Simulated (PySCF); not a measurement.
C$_{2}$H$_{4}$Cl (SMILES [CH2-]CCl), charge -1, singlet, at the geometry of the source list (in this run its highest filled SCF level lies above zero, so its values depend strongly on the basis, on diffuse functions most of all); B97M-V/def2-SVP (PySCF).

PySCF was given this input:
```python
from pyscf import gto, scf, dft

mol = gto.Mole()
mol.atom = '''
    C    -0.52440100    0.29802200    0.00000000
    C     0.98142600    0.13821800    0.00000000
    Cl   -1.34795400   -1.28958400    0.00000000
    H    -0.86938000    0.83203500    0.88524800
    H    -0.86938000    0.83203500   -0.88524800
    H     1.31484500   -0.40536400    0.88539800
    H     1.31484500   -0.40536400   -0.88539800
'''
mol.basis = 'def2-svp'
mol.charge = -1
mol.verbose = 4
mol.build()

mf = dft.RKS(mol)
mf.xc = 'b97m_v'
mf.kernel()
```

It wrote (shortened):

```
PySCF version 2.14.0

[INPUT] verbose = 4
[INPUT] num. atoms = 7
[INPUT] num. electrons = 34
[INPUT] charge = -1
[INPUT] spin (= nelec alpha-beta = 2S) = 0
[INPUT] symmetry False subgroup None
[INPUT] Mole.unit = angstrom
[INPUT] Symbol           X                Y                Z      unit          X                Y                Z       unit  Magmom
[INPUT]  1 C     -0.524401000000   0.298022000000   0.000000000000 AA   -0.990974269448   0.563179959095   0.000000000000 Bohr   0.0
[INPUT]  2 C      0.981426000000   0.138218000000   0.000000000000 AA    1.854626351527   0.261194165485   0.000000000000 Bohr   0.0
[INPUT]  3 Cl    -1.347954000000  -1.289584000000   0.000000000000 AA   -2.547263888512  -2.436960574621   0.000000000000 Bohr   0.0
[INPUT]  4 H     -0.869380000000   0.832035000000   0.885248000000 AA   -1.642890098174   1.572318276052   1.672876272319 Bohr   0.0
[INPUT]  5 H     -0.869380000000   0.832035000000  -0.885248000000 AA   -1.642890098174   1.572318276052  -1.672876272319 Bohr   0.0
[INPUT]  6 H      1.314845000000  -0.405364000000   0.885398000000 AA    2.484696946254  -0.766026940758   1.673159731238 Bohr   0.0
[INPUT]  7 H      1.314845000000  -0.405364000000  -0.885398000000 AA    2.484696946254  -0.766026940758  -1.673159731238 Bohr   0.0

nuclear repulsion = 95.1764720493931
number of shells = 32
number of NR pGTOs = 112
number of NR cGTOs = 66
basis = def2-svp
ecp = {}

******** <class 'pyscf.dft.rks.RKS'> ********
method = RKS
initial guess = minao
damping factor = 0
level_shift factor = 0
DIIS = <class 'pyscf.scf.diis.CDIIS'>
diis_start_cycle = 1
diis_space = 8
diis_damp = 0
SCF conv_tol = 1e-09
SCF conv_tol_grad = None
SCF max_cycles = 50
direct_scf = True
direct_scf_tol = 1e-13
XC library pyscf.dft.libxc version 7.1.2
    S. Lehtola, C. Steigemann, M. J. T. Oliveira, and M. A. L. Marques,  SoftwareX 7, 1–5 (2018)
XC functionals = b97m_v
    N. Mardirossian and M. Head-Gordon,  J. Chem. Phys. 142, 074111 (2015)
radial grids:
    Treutler-Ahlrichs [JCP 102, 346 (1995); DOI:10.1063/1.469408] (M4) radial grids

becke partition: Becke, JCP 88, 2547 (1988); DOI:10.1063/1.454033
pruning grids: <function nwchem_prune>
grids dens level: 3
symmetrized grids: False
atomic radii adjust function: <function treutler_atomic_radii_adjust>
** Following is NLC and NLC Grids **
NLC functional = b97m_v
radial grids:
    Treutler-Ahlrichs [JCP 102, 346 (1995); DOI:10.1063/1.469408] (M4) radial grids

becke partition: Becke, JCP 88, 2547 (1988); DOI:10.1063/1.454033
pruning grids: <function nwchem_prune>
grids dens level: 3
symmetrized grids: False
atomic radii adjust function: <function treutler_atomic_radii_adjust>
small_rho_cutoff = 0
Set gradient conv threshold to 3.16228e-05
Initial guess from minao.
tot grids = 86352
tot grids = 86352
init E= -538.409694942231
  HOMO = -0.232397903851451  LUMO = -0.0172897416474029  gap/eV = 5.85339
cycle= 1 E= -538.327564102933  delta_E= 0.0821  |g|= 0.562  |ddm|= 2.54
  HOMO = 0.235579181582765  LUMO = 0.265784871652598  gap/eV = 0.82194
cycle= 2 E= -538.042500446376  delta_E= 0.285  |g|= 1.02  |ddm|= 6.46
  HOMO = 0.101338081248047  LUMO = 0.25364067515274  gap/eV = 4.14436
cycle= 3 E= -538.409964108922  delta_E= -0.367  |g|= 0.221  |ddm|= 6.28
  HOMO = 0.104890506945115  LUMO = 0.235795744469693  gap/eV = 3.56211
cycle= 4 E= -538.425204112175  delta_E= -0.0152  |g|= 0.048  |ddm|= 0.517
  HOMO = 0.109615757829361  LUMO = 0.238291725603485  gap/eV = 3.50145
cycle= 5 E= -538.425563289151  delta_E= -0.000359  |g|= 0.0311  |ddm|= 0.0752
  HOMO = 0.109272554859591  LUMO = 0.237143143505257  gap/eV = 3.47954
cycle= 6 E= -538.425806289526  delta_E= -0.000243  |g|= 0.00424  |ddm|= 0.0365
  HOMO = 0.109478253621195  LUMO = 0.23764711136831  gap/eV = 3.48765
cycle= 7 E= -538.425811651183  delta_E= -5.36e-06  |g|= 0.000641  |ddm|= 0.00669
  HOMO = 0.109502617753049  LUMO = 0.237626632301618  gap/eV = 3.48643
cycle= 8 E= -538.425811763514  delta_E= -1.12e-07  |g|= 0.000186  |ddm|= 0.00155
  HOMO = 0.109510401658217  LUMO = 0.237623775089556  gap/eV = 3.48614
cycle= 9 E= -538.425811773297  delta_E= -9.78e-09  |g|= 1.6e-05  |ddm|= 0.000409
  HOMO = 0.109511509279489  LUMO = 0.237623706911196  gap/eV = 3.48611
cycle= 10 E= -538.425811773383  delta_E= -8.53e-11  |g|= 2.55e-06  |ddm|= 3.31e-05
  HOMO = 0.109511945035933  LUMO = 0.237624029901028  gap/eV = 3.48611
Extra cycle  E= -538.425811773382  delta_E= 6.82e-13  |g|= 2.24e-06  |ddm|= 1.09e-05
converged SCF energy = -538.425811773382
```
